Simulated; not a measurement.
System: grey tin (α-Sn). Method: r²SCAN-D4 (PAW).

Settings: plane-wave cutoff 560 eV, 10×10×10 k mesh, Fermi–Dirac smearing 0.01 eV, scalar-relativistic PAW data made under PBE.

Computed at the level's own relaxed cell.

Problem. What does this level give for the bulk modulus B0, pressure derivative B′ of the bulk modulus, volume per atom and width of the whole s-p valence band?

Solution. 
- bulk modulus B0 = 44.3 GPa
- pressure derivative B′ of the bulk modulus = 5.0
- volume per atom = 35.02 Å³/atom
- width of the whole s-p valence band = 10.97 eV

The run finds no gap.

Measured, for comparison: bulk modulus 42.8 GPa (0 K value with the zero-point phonon effect removed; as tabulated in Mejia-Rodriguez and Trickey (2018), arXiv:1807.09216); equilibrium volume per atom 33.97 Å³/atom (static lattice: zero-point anharmonic expansion removed; as tabulated in Mejia-Rodriguez and Trickey (2018), arXiv:1807.09216). Computed (rounded) less measured: bulk modulus +4 %, equilibrium volume per atom +3.1 %.

Spin–orbit coupling is not included; it splits the top valence states at Γ but opens no gap in unstrained grey tin, where cubic symmetry keeps the bands touching. It can also shift volumes and moduli.

Static lattice: no zero-point or thermal effects.

The program is a first-principles code.
